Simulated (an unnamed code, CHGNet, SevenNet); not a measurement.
# 1T (CdI2-type) HfSe₂: properties by level of theory

Reference values: lattice constant a 3.748 Å (measured, temperature not stated, not corrected to a static lattice; as tabulated in Björkman (2014), arXiv:1406.2436); lattice parameter c 6.153 Å (measured, temperature not stated, zero-point anharmonic expansion removed (computed with revB86b-DF2); no thermal correction; as tabulated in Björkman (2014), arXiv:1406.2436).

| level (code) | equilibrium lattice constant a (Å) | c axis length (Å) |
|---|---|---|
| CHGNet 0.3.0 (CHGNet) | 3.775 | 6.701 |
| SevenNet-l3i5 (SevenNet) | 3.771 | 6.769 |
| HSE06 (unnamed code) | 3.770 | 6.838 |
| PBE0 (unnamed code) | 3.770 | 6.830 |

Differences from the reference values (errors of the level alone only where the reference is corrected to a static lattice):

```csv
level,lattice constant a (%),lattice parameter c (%)
CHGNet 0.3.0,+0.72,+8.91
SevenNet-l3i5,+0.61,+10.0
HSE06,+0.59,+11.1
PBE0,+0.59,+11.0
```

Nearest: lattice constant a, not ranked (reference at room or unstated temperature); lattice parameter c, not ranked (reference at room or unstated temperature).

Machine-learned potentials (CHGNet 0.3.0, SevenNet-l3i5) are trained on PBE and PBE+U data, which have no dispersion term either and may include this solid.

Caveats: the cell comes from a level without a dispersion term, which matters for the spacing of layers, chains or molecules (HSE06, PBE0). The HSE06 and PBE0 cells keep a residual pressure of about 0.02 GPa, which counts in so soft a crystal: fits of the pressure put the equilibrium volume at 28.37 Å³/atom for both, against 28.06 (HSE06) and 28.02 (PBE0) in the cells listed. Their c is thus somewhat too short, and the difference in c between the two isn't resolved. The unnamed code's density-functional and Hartree–Fock values are scalar-relativistic unless marked +SOC, with PAW data made under PBE.

Differences are worked out from the printed values.

Computed values are for the static lattice.

The unnamed code is a first-principles code.
